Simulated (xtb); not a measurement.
xtb input (GFN2-xTB):

```bash
xtb mol.xyz --gfn 2 --ohess tight --chrg -1 --uhf 1
```
mol.xyz:
```
3

O      1.09840454    -0.24044298     0.01720383
O      0.00084523     0.48617132     0.02312242
O     -1.16275757    -0.22128001    -0.04947857
```

Output:

```
-----------------------------------------------------------
     |                   =====================                   |
     |                           x T B                           |
     |                   =====================                   |
     |                         S. Grimme                         |
     |          Mulliken Center for Theoretical Chemistry        |
     |                    University of Bonn                     |
      -----------------------------------------------------------

   xtb is free software: you can redistribute it and/or modify it under
   the terms of the GNU Lesser General Public License as published by
   the Free Software Foundation, either version 3 of the License, or
   (at your option) any later version.

   xtb is distributed in the hope that it will be useful,
   but WITHOUT ANY WARRANTY; without even the implied warranty of
   MERCHANTABILITY or FITNESS FOR A PARTICULAR PURPOSE.  See the
   GNU Lesser General Public License for more details.

   Cite this work as:
   * C. Bannwarth, E. Caldeweyher, S. Ehlert, A. Hansen, P. Pracht,
     J. Seibert, S. Spicher, S. Grimme, WIREs Comput. Mol. Sci., 2020, 11,
     e01493. DOI: 10.1002/wcms.1493

   for GFN2-xTB:
   * C. Bannwarth, S. Ehlert and S. Grimme., J. Chem. Theory Comput., 2019,
     15, 1652-1671. DOI: 10.1021/acs.jctc.8b01176
   for GFN1-xTB:
   * S. Grimme, C. Bannwarth, P. Shushkov, J. Chem. Theory Comput., 2017,
     13, 1989-2009. DOI: 10.1021/acs.jctc.7b00118
   for GFN0-xTB:
   * P. Pracht, E. Caldeweyher, S. Ehlert, S. Grimme, ChemRxiv, 2019, preprint.
     DOI: 10.26434/chemrxiv.8326202.v1
   for GFN-FF:
   * S. Spicher and S. Grimme, Angew. Chem. Int. Ed., 2020, 59, 15665-15673.
     DOI: 10.1002/anie.202004239

   for ALPB and GBSA implicit solvation:
   * S. Ehlert, M. Stahn, S. Spicher, S. Grimme, J. Chem. Theory Comput.,
     2021, 17, 4250-4261. DOI: 10.1021/acs.jctc.1c00471

   for ddCOSMO and CPCM-X implicit solvation:
   * M. Stahn, S. Ehlert, S. Grimme, J. Phys. Chem. A,
     2023, XX, XXXX-XXXX. DOI: 10.1021/acs.jpca.3c04382

   for DFT-D4:
   * E. Caldeweyher, C. Bannwarth and S. Grimme, J. Chem. Phys., 2017,
     147, 034112. DOI: 10.1063/1.4993215
   * E. Caldeweyher, S. Ehlert, A. Hansen, H. Neugebauer, S. Spicher,
     C. Bannwarth and S. Grimme, J. Chem. Phys., 2019, 150, 154122.
     DOI: 10.1063/1.5090222
   * E. Caldeweyher, J.-M. Mewes, S. Ehlert and S. Grimme, Phys. Chem. Chem. Phys.
     2020, 22, 8499-8512. DOI: 10.1039/D0CP00502A

   for sTDA-xTB:
   * S. Grimme and C. Bannwarth, J. Chem. Phys., 2016, 145, 054103.
     DOI: 10.1063/1.4959605

   in the mass-spec context:
   * V. Asgeirsson, C. Bauer and S. Grimme, Chem. Sci., 2017, 8, 4879.
[...]
   full:        0.045       0.450       0.031       1.151
molecular quadrupole (traceless):
                xx          xy          yy          xz          yz          zz
Molecule has the following symmetry elements: (C2) 2*(sigma)
It seems to be the C2v point group
 q only:       -4.424       0.061       2.071      -0.200      -0.017       2.353
  q+dip:       -6.614       0.095       2.612      -0.314      -0.076       4.003
   full:       -5.970       0.082       2.217      -0.287      -0.084       3.752

           -------------------------------------------------
          |                Geometry Summary                 |
           -------------------------------------------------

      molecular mass/u    :       47.9982148
   center of mass at/Å    :       -0.0211692       0.0081495      -0.0030507
  moments of inertia/u·Å² :        0.5178463E+01   0.4141868E+02   0.4659715E+02
rotational constants/cm⁻¹ :        0.3255335E+01   0.4070055E+00   0.3617739E+00

 * 2 selected distances

     #   Z          #   Z                                           value/Å
     1   8 O        2   8 O                                       1.3343156 (max)
     2   8 O        3   8 O                                       1.3339280 (min)

 * 1 distinct bonds (by element types)

   Z      Z             #   av. dist./Å        max./Å        min./Å
   8 O    8 O           2     1.3341218     1.3343156     1.3339280

           -------------------------------------------------
          |               Frequency Printout                |
           -------------------------------------------------
 projected vibrational frequencies (cm⁻¹)
eigval :       -0.00    -0.00    -0.00    -0.00     0.00     0.00
eigval :      567.97  1119.63  1139.43
 reduced masses (amu)
   1: 16.00   2: 16.00   3: 16.00   4: 16.00   5: 16.00   6: 16.00   7: 16.00   8: 16.00
   9: 16.00
 IR intensities (km·mol⁻¹)
   1:  7.03   2: 18.42   3: 14.49   4:  1.11   5: 15.89   6: 16.72   7: 21.87   8:219.14
   9:  1.35
 Raman intensities (Ä⁴*amu⁻¹)
   1:  0.00   2:  0.00   3:  0.00   4:  0.00   5:  0.00   6:  0.00   7:  0.00   8:  0.00
   9:  0.00
 output can be read by thermo (or use thermo option).
 writing <g98.out> molden fake output.
 recommended (thermochemical) frequency scaling factor: 1.0
           -------------------------------------------------
          |             Thermodynamic Functions             |
           -------------------------------------------------

c2v symmetry found (for desy threshold:  0.10E+00) used in thermo

          ...................................................
          :                      SETUP                      :
          :.................................................:
          :  # frequencies                           3      :
          :  # imaginary freq.                       0      :
          :  linear?                             false      :
          :  only rotor calc.                    false      :
          :  symmetry                              c2v      :
          :  rotational number                       2      :
          :  scaling factor                  1.0000000      :
          :  rotor cutoff                   50.0000000 cm⁻¹ :
          :  imag. cutoff                  -20.0000000 cm⁻¹ :
          :.................................................:

    mode    ω/cm⁻¹     T·S(HO)/kcal·mol⁻¹    T·S(FR)/kcal·mol⁻¹   T·S(vib)
   ------------------------------------------------------------------------
   ------------------------------------------------------------------------

   temp. (K)  partition function   enthalpy   heat capacity  entropy
                                   cal/mol     cal/K/mol   cal/K/mol   J/K/mol
 298.15  VIB   1.08                  139.866      1.612      0.619
         ROT  0.382E+04              888.752      2.981     19.371
         INT  0.412E+04             1028.618      4.593     19.990
         TR   0.322E+27             1481.254      4.968     37.513
         TOT                        2509.8723     9.5611    57.5029   240.5921

       T/K    H(0)-H(T)+PV         H(T)/Eh          T*S/Eh         G(T)/Eh
   ------------------------------------------------------------------------
    298.15    0.399974E-02    0.104402E-01    0.273215E-01   -0.168813E-01
   ------------------------------------------------------------------------
Note: The following floating-point exceptions are signalling: IEEE_DENORMAL
normal termination of xtb

         :::::::::::::::::::::::::::::::::::::::::::::::::::::
         ::                  THERMODYNAMIC                  ::
         :::::::::::::::::::::::::::::::::::::::::::::::::::::
         :: total free energy         -12.218313595595 Eh   ::
         ::.................................................::
         :: total energy              -12.201432296036 Eh   ::
         :: zero point energy           0.006440444341 Eh   ::
         :: G(RRHO) w/o ZPVE           -0.023321743899 Eh   ::
         :: G(RRHO) contrib.           -0.016881299559 Eh   ::
         :::::::::::::::::::::::::::::::::::::::::::::::::::::

optimized geometry written to: xtbopt.xyz

           -------------------------------------------------
          | TOTAL ENERGY              -12.201432296036 Eh   |
          | TOTAL ENTHALPY            -12.190992115650 Eh   |
          | TOTAL FREE ENERGY         -12.218313595595 Eh   |
          | GRADIENT NORM               0.000475271837 Eh/α |
          | HOMO-LUMO GAP               7.597417831109 eV   |
           -------------------------------------------------

------------------------------------------------------------------------
------------------------------------------------------------------------
 total:
 SCF:
 ANC optimizer:
 analytical hessian:
```
